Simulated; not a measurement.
Spectroscopic constants of BeH, multiplicity 2 (the spin of the measured ground state).

Constants: fifth-degree fit in 1/R to seven points, most abundant isotopes. Runs in def2 and cc sets follow the lowest solution found near the PBE0 minimum.

Correlated levels freeze the inner cores; with def2 sets outer-core shells near the valence are correlated too. CBS(a, b) extrapolates the correlation energy as X⁻³ and adds the Hartree–Fock energy of set b.

Codes used: unnamed code (Gaussian orbitals).

Q: What bond length and harmonic frequency does B3LYP/def2-TZVPP give, and what D_e (from each atom's lowest state at the same level)?

A: r_e = 1.347 Å, ω_e = 2037 cm⁻¹, D_e = 2.47 eV.

Q: What bond length and harmonic frequency does CCSD/def2-TZVPP give, and what D_e (from each atom's lowest state at the same level)?

A: r_e = 1.349 Å, ω_e = 2034 cm⁻¹, D_e = 2.06 eV.

Q: What bond length and harmonic frequency does CCSD(T)/CBS(aug-cc-pVQZ, aug-cc-pV5Z) give?

A: r_e = 1.346 Å, ω_e = 2055 cm⁻¹.

Measured for the ground state: r_e 1.343 Å [NIST CCCBDB]. ω_e 2061.2 cm-1, ω_e x_e 37.327 cm-1, B_e 10.32 cm-1, α_e 0.3084 cm-1 [Irikura, J. Phys. Chem. Ref. Data 36, 389 (2007)].

The program is a quantum-chemistry and plane-wave code.
